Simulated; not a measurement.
**C₂H₇Al: one molecule under many settings**

How do the results and run time of C₂H₇Al respond when the settings are drawn wide?

The runs use an electronic-structure code, Gaussian basis; the settings change from run to run.

### 1 The relaxed structure

The structure was relaxed beforehand with PBE0-D4 in a triple-zeta def2 set.

10 atoms, charge 0, spin multiplicity 1.

Atoms are counted from 1 here; the program's logs count them from 0.

Bond lengths: C1–C2 1.528 Å, C1–H4 1.094 Å, C1–H5 1.093 Å, C1–H6 1.093 Å, C2–Al3 1.958 Å, C2–H7 1.099 Å, C2–H8 1.099 Å, Al3–H9 1.592 Å, Al3–H10 1.592 Å. Angles: C2–C1–H4 112.2°, C2–C1–H5 111.7°, C2–C1–H6 111.7°, H4–C1–H5 107.2°, H4–C1–H6 107.2°, H5–C1–H6 106.6°, C1–C2–Al3 116.9°, C1–C2–H7 110.4°, C1–C2–H8 110.4°, Al3–C2–H7 107.2°, Al3–C2–H8 107.3°, H7–C2–H8 103.9°, C2–Al3–H9 119.8°, C2–Al3–H10 121.0°, H9–Al3–H10 119.2°.

As a file:

```xyz
10

C    -0.93922    0.31505   -0.88113
C    -0.21848   -0.59253    0.11416
Al    1.37937    0.13492    0.98173
H    -1.81868   -0.16681   -1.31913
H    -0.28554    0.60711   -1.70745
H    -1.27937    1.24120   -0.40998
H     0.07594   -1.53423   -0.37035
H    -0.90584   -0.91013    0.91072
H     2.17655   -0.74757    2.03949
H     1.89828    1.60179    0.64475
```

### 2 RPBE/6-31++G**

Options: density fitting with cc-pVTZ-jkfit, D3(BJ) dispersion.

Contents of in.yaml:

```yaml
crystal:
  periodic: [false, false, false]
  atoms:
    - {symbol: C, position_ang: [-0.939219, 0.315047, -0.881134]}
    - {symbol: C, position_ang: [-0.218483, -0.592528, 0.114157]}
    - {symbol: Al, position_ang: [1.379366, 0.134923, 0.981727]}
    - {symbol: H, position_ang: [-1.818682, -0.166814, -1.319127]}
    - {symbol: H, position_ang: [-0.285543, 0.607107, -1.707450]}
    - {symbol: H, position_ang: [-1.279366, 1.241203, -0.409981]}
    - {symbol: H, position_ang: [0.075942, -1.534228, -0.370351]}
    - {symbol: H, position_ang: [-0.905844, -0.910130, 0.910723]}
    - {symbol: H, position_ang: [2.176552, -0.747570, 2.039490]}
    - {symbol: H, position_ang: [1.898279, 1.601791, 0.644746]}
basis:
  gaussian: {orbitals: "6-31++G**", fitting: {mean_field: cc-pVTZ-jkfit}}
hamiltonian: {xc: {name: RPBE}, dispersion: d3bj}
output: {forces: true}
```

Launch:

```console
$ dft run in.yaml --threads 2 --pin off --events-out ev --progress --plain --max-ram 32768MiB --backend cpu
```

Standard output, cut to the lines that bear on the results:

```text
Functional definition: RPBE
  name "RPBE"
  cite "Hammer, Hansen & Nørskov, Phys. Rev. B 59, 7413 (1999) doi:10.1103/PhysRevB.59.7413"
  cite "Perdew, Burke & Ernzerhof, Phys. Rev. Lett. 77, 3865 (1996) doi:10.1103/PhysRevLett.77.3865"
[...]
489 factors; integrals over basis functions are off by at most 1.2e-1 eV
[...]
mean field -8784.02577098 eV, -322.8069930571 hartree, gradient 3.7e-5 eV, S^2 0.000000; 0 other end points of the search recorded, 0 dependent functions left out
[...]
reference -8784.02584958 eV, -322.8069959455 hartree; 16, 16 occupied and 87, 87 virtual orbitals, 489 factors
Total energy: -8784.89581916 eV, -322.8389667378 hartree
Atom 0 at    -0.939219     0.315047    -0.881134 Å, force     0.000530     0.077751    -0.037190 eV/Å
Atom 1 at    -0.218483    -0.592528     0.114157 Å, force     0.068438    -0.053117     0.076187 eV/Å
Atom 2 at     1.379366     0.134923     0.981727 Å, force    -0.001757     0.037924    -0.019156 eV/Å
Atom 3 at    -1.818682    -0.166814    -1.319127 Å, force    -0.288288    -0.157414    -0.144362 eV/Å
Atom 4 at    -0.285543     0.607107    -1.707450 Å, force     0.213083     0.083862    -0.249621 eV/Å
Atom 5 at    -1.279366     1.241203    -0.409981 Å, force    -0.098985     0.282183     0.158035 eV/Å
Atom 6 at     0.075942    -1.534228    -0.370351 Å, force     0.098527    -0.267951    -0.134428 eV/Å
Atom 7 at    -0.905844    -0.910130     0.910723 Å, force    -0.188423    -0.085546     0.240525 eV/Å
Atom 8 at     2.176552    -0.747570     2.039490 Å, force     0.119087    -0.128394     0.155805 eV/Å
Atom 9 at     1.898279     1.601791     0.644746 Å, force     0.077788     0.210702    -0.045796 eV/Å
Dipole moment:    -0.132996    -0.071720    -0.066777 e Å
```

Wall time 1.6 s (2 threads, shared host).

Largest force 0.359 eV/Å, dipole 0.79 D.

### 3 wB97X/ANO-RCC-VTZP

Options: a point charge of 2.00 e beside it, relativity set to none, the search for lower states set to light.

Changes to in.yaml since step 2:

```diff
@@ -14,4 +14,4 @@
 basis:
-  gaussian: {orbitals: "6-31++G**", fitting: {mean_field: cc-pVTZ-jkfit}}
-hamiltonian: {xc: {name: RPBE}, dispersion: d3bj}
-output: {forces: true}
+  gaussian: {orbitals: ANO-RCC-VTZP, point_charges: [{charge: 2.00, position_ang: [6.534, -0.966, 0.631]}]}
+hamiltonian: {xc: {name: wB97X}, pseudopotentials: {relativity: none}}
+scf: {lower_state_search: light}
```

The command is unchanged.

Standard output, cut to the lines that bear on the results:

```text
Functional definition: wB97X
  name "wB97X"
  cite "Chai & Head-Gordon, J. Chem. Phys. 128, 084106 (2008) doi:10.1063/1.2834918"
  cite "Becke, J. Chem. Phys. 107, 8554 (1997) doi:10.1063/1.475007"
[...]
  # The coefficients of nought are those of the uniform gas.
[...]
      + exact_x_lr(omega)
[...]
      + integral(e_c_pw_opposite_spin*poly(b97_u_opposite, 1, cos1, cos2, cos3, cos4))
1223 factors; their error is unknown
370 factors; integrals over basis functions are off by at most 1.4e-5 eV
[...]
mean field -8783.14349432 eV, -322.7745699880 hartree, gradient 2.1e-5 eV, S^2 0.000000; 0 other end points of the search recorded, 0 dependent functions left out
reference -8783.14344302 eV, -322.7745681024 hartree; 16, 16 occupied and 176, 176 virtual orbitals, 1223 factors
WARN: the results are in doubt because the basis set is contracted for relativity, which is off
Total energy: -8783.14344302 eV, -322.7745681024 hartree
In doubt: the basis set is contracted for relativity, which is off
```

It took 13 s on 2 threads, shared host; peak memory 0.49 GiB.

### 4 rPW86-PBE/aug-cc-pVTZ

Options: atoms shaken by 0.03 Å, a grid of angular degree 11, the search for lower states set to full.

Contents of in.yaml:

```yaml
crystal:
  periodic: [false, false, false]
  atoms:
    - {symbol: C, position_ang: [-0.930781, 0.314230, -0.871493]}
    - {symbol: C, position_ang: [-0.242700, -0.597191, 0.163491]}
    - {symbol: Al, position_ang: [1.387733, 0.102826, 1.006512]}
    - {symbol: H, position_ang: [-1.840334, -0.171097, -1.299379]}
    - {symbol: H, position_ang: [-0.267937, 0.623682, -1.736972]}
    - {symbol: H, position_ang: [-1.236949, 1.260345, -0.389756]}
    - {symbol: H, position_ang: [0.138000, -1.491484, -0.437817]}
    - {symbol: H, position_ang: [-0.911926, -0.918275, 0.921850]}
    - {symbol: H, position_ang: [2.161390, -0.767543, 2.028764]}
    - {symbol: H, position_ang: [1.931148, 1.574514, 0.644761]}
basis:
  gaussian: {orbitals: aug-cc-pVTZ, final_grid: {core_spheres: 5, valence_spheres: 4, degree: 11}}
hamiltonian: {xc: {name: rPW86-PBE}}
scf: {lower_state_search: full}
output: {forces: true}
```

Same command.

Standard output, cut to the lines that bear on the results:

```text
Functional definition: rPW86-PBE
  name "rPW86-PBE"
  cite "Murray, Lee & Langreth, J. Chem. Theory Comput. 5, 2754 (2009) doi:10.1021/ct900365q"
  cite "Perdew, Burke & Ernzerhof, Phys. Rev. Lett. 77, 3865 (1996) doi:10.1103/PhysRevLett.77.3865"
  parent pbe
[...]
1194 factors; their error is unknown
[...]
mean field -8798.33471869 eV, -323.3328371862 hartree, gradient 1.4e-5 eV, S^2 0.000000; 0 other end points of the search recorded, 0 dependent functions left out
[...]
reference -8798.33491171 eV, -323.3328442797 hartree; 16, 16 occupied and 287, 287 virtual orbitals, 1194 factors
Total energy: -8798.33491171 eV, -323.3328442797 hartree
Atom 0 at    -0.930781     0.314230    -0.871493 Å, force    -0.117047     0.831751    -0.595480 eV/Å
Atom 1 at    -0.242700    -0.597191     0.163491 Å, force     1.408111    -0.449193    -1.976782 eV/Å
Atom 2 at     1.387733     0.102826     1.006512 Å, force    -0.087794     0.678175    -0.311864 eV/Å
Atom 3 at    -1.840334    -0.171097    -1.299379 Å, force     0.421827     0.285656     0.159829 eV/Å
Atom 4 at    -0.267937     0.623682    -1.736972 Å, force    -0.531592    -0.511700     0.959986 eV/Å
Atom 5 at    -1.236949     1.260345    -0.389756 Å, force    -0.081730    -0.262205    -0.228064 eV/Å
Atom 6 at     0.138000    -1.491484    -0.437817 Å, force    -0.520100     0.497357     0.965123 eV/Å
Atom 7 at    -0.911926    -0.918275     0.921850 Å, force    -0.766945    -0.564756     0.609144 eV/Å
Atom 8 at     2.161390    -0.767543     2.028764 Å, force     0.334867    -0.366048     0.414715 eV/Å
Atom 9 at     1.931148     1.574514     0.644761 Å, force    -0.059597    -0.139036     0.003393 eV/Å
Dipole moment:    -0.117043    -0.082236    -0.043055 e Å
```

Wall time 11 s (2 threads, shared host); peak memory 0.98 GiB.

Largest force 2.468 eV/Å, dipole 0.72 D.

### 5 SVWN5/cc-pVTZ

This run has atoms shaken by 0.15 Å, density fitting with def2-universal-jkfit.

Contents of in.yaml:

```yaml
crystal:
  periodic: [false, false, false]
  atoms:
    - {symbol: C, position_ang: [-0.930510, 0.182370, -1.013837]}
    - {symbol: C, position_ang: [-0.103083, -0.684076, 0.101646]}
    - {symbol: Al, position_ang: [1.344482, -0.072778, 1.109857]}
    - {symbol: H, position_ang: [-1.740144, -0.154617, -1.556592]}
    - {symbol: H, position_ang: [-0.158426, 0.660436, -1.828140]}
    - {symbol: H, position_ang: [-1.255551, 1.422353, -0.372484]}
    - {symbol: H, position_ang: [0.134252, -1.877895, -0.344107]}
    - {symbol: H, position_ang: [-0.864079, -1.059633, 0.761881]}
    - {symbol: H, position_ang: [2.160755, -0.828784, 1.731885]}
    - {symbol: H, position_ang: [1.861890, 1.382455, 0.575770]}
basis:
  gaussian: {orbitals: cc-pVTZ, fitting: {mean_field: def2-universal-jkfit}}
hamiltonian: {xc: {name: SVWN5}}
```

The command is unchanged.

Standard output:

```text
Functional definition: SVWN5
  name "SVWN5"
  cite "Dirac, Proc. Camb. Phil. Soc. 26, 376 (1930) doi:10.1017/S0305004100016108"
  cite "Slater, Phys. Rev. 81, 385 (1951) doi:10.1103/PhysRev.81.385"
  cite "Vosko, Wilk & Nusair, Can. J. Phys. 58, 1200 (1980) doi:10.1139/p80-159"
  exchange = slater_x
  correlation = vwn5_c
404 factors; integrals over basis functions are off by at most 1.2e0 eV
mean field evaluation 1: about -8719.3198 eV, gradient 7.1e1 eV
mean field evaluation 2: about -8658.2627 eV, gradient 1.4e2 eV
mean field evaluation 4: about -8732.0858 eV, gradient 8.6e0 eV
mean field evaluation 8: about -8732.3012 eV, gradient 2.2e-1 eV
mean field -8732.30132135 eV, -320.9061545932 hartree, gradient 6.9e-5 eV, S^2 0.000000; 0 other end points of the search recorded, 0 dependent functions left out
reference -8732.30136778 eV, -320.9061562995 hartree; 16, 16 occupied and 176, 176 virtual orbitals, 404 factors
Total energy: -8732.30136778 eV, -320.9061562995 hartree
```

Wall time 1.6 s (2 threads, shared host).

### 6 B3LYP/def2-TZVP

Set apart from the defaults: charge +1, multiplicity 2, restricted open-shell orbitals.

Contents of in.yaml:

```yaml
crystal:
  periodic: [false, false, false]
  atoms:
    - {symbol: C, position_ang: [-0.939219, 0.315047, -0.881134]}
    - {symbol: C, position_ang: [-0.218483, -0.592528, 0.114157]}
    - {symbol: Al, position_ang: [1.379366, 0.134923, 0.981727]}
    - {symbol: H, position_ang: [-1.818682, -0.166814, -1.319127]}
    - {symbol: H, position_ang: [-0.285543, 0.607107, -1.707450]}
    - {symbol: H, position_ang: [-1.279366, 1.241203, -0.409981]}
    - {symbol: H, position_ang: [0.075942, -1.534228, -0.370351]}
    - {symbol: H, position_ang: [-0.905844, -0.910130, 0.910723]}
    - {symbol: H, position_ang: [2.176552, -0.747570, 2.039490]}
    - {symbol: H, position_ang: [1.898279, 1.601791, 0.644746]}
basis:
  gaussian: {orbitals: def2-TZVP}
total_charge: 1
magnetization: {spin_polarized: false, initial_magnetization: 1}
hamiltonian: {xc: {name: B3LYP}}
output: {forces: true}
```

The command is unchanged.

Standard output, cut to the lines that bear on the results:

```text
Functional definition: B3LYP
  name "B3LYP"
  cite "Stephens, Devlin, Chabalowski & Frisch, J. Phys. Chem. 98, 11623 (1994) doi:10.1021/j100096a001"
  cite "Becke, Phys. Rev. A 38, 3098 (1988) doi:10.1103/PhysRevA.38.3098"
  cite "Lee, Yang & Parr, Phys. Rev. B 37, 785 (1988) doi:10.1103/PhysRevB.37.785"
  cite "Vosko, Wilk & Nusair, Can. J. Phys. 58, 1200 (1980) doi:10.1139/p80-159"
[...]
927 factors; their error is unknown
[...]
mean field -8776.85631271 eV, -322.5435203253 hartree, gradient 1.3e-5 eV, S^2 0.750000; 3 other end points of the search recorded, 0 dependent functions left out
[...]
reference -8776.85657657 eV, -322.5435300218 hartree; 16, 15 occupied and 125, 126 virtual orbitals, 927 factors
Total energy: -8776.85657657 eV, -322.5435300218 hartree
Atom 0 at    -0.939219     0.315047    -0.881134 Å, force     1.816540     1.099046     0.852193 eV/Å
Atom 1 at    -0.218483    -0.592528     0.114157 Å, force    -3.998195    -1.377784    -2.391403 eV/Å
Atom 2 at     1.379366     0.134923     0.981727 Å, force     2.247766     0.996316     1.230124 eV/Å
Atom 3 at    -1.818682    -0.166814    -1.319127 Å, force    -0.227994    -0.547082     0.094433 eV/Å
Atom 4 at    -0.285543     0.607107    -1.707450 Å, force    -0.147946    -0.185548    -0.151101 eV/Å
Atom 5 at    -1.279366     1.241203    -0.409981 Å, force    -0.257476    -0.116809    -0.009971 eV/Å
Atom 6 at     0.075942    -1.534228    -0.370351 Å, force     1.004568     0.157267     0.122812 eV/Å
Atom 7 at    -0.905844    -0.910130     0.910723 Å, force     0.522711     0.462023     0.747711 eV/Å
Atom 8 at     2.176552    -0.747570     2.039490 Å, force    -0.466630    -0.336808    -0.190364 eV/Å
Atom 9 at     1.898279     1.601791     0.644746 Å, force    -0.493346    -0.150621    -0.304434 eV/Å
Dipole moment:    -0.105691    -0.167368     0.001022 e Å
```

It took 10 s on 2 threads, shared host; peak memory 0.42 GiB.

Largest force 4.858 eV/Å.

(Continued in part 2 of 2.)

Hardware used for the timed runs behind this: 2 threads (processor not recorded), plus one NVIDIA H100 GPU for one of the runs. Some GPUs were shared with other jobs. The program was a development build.
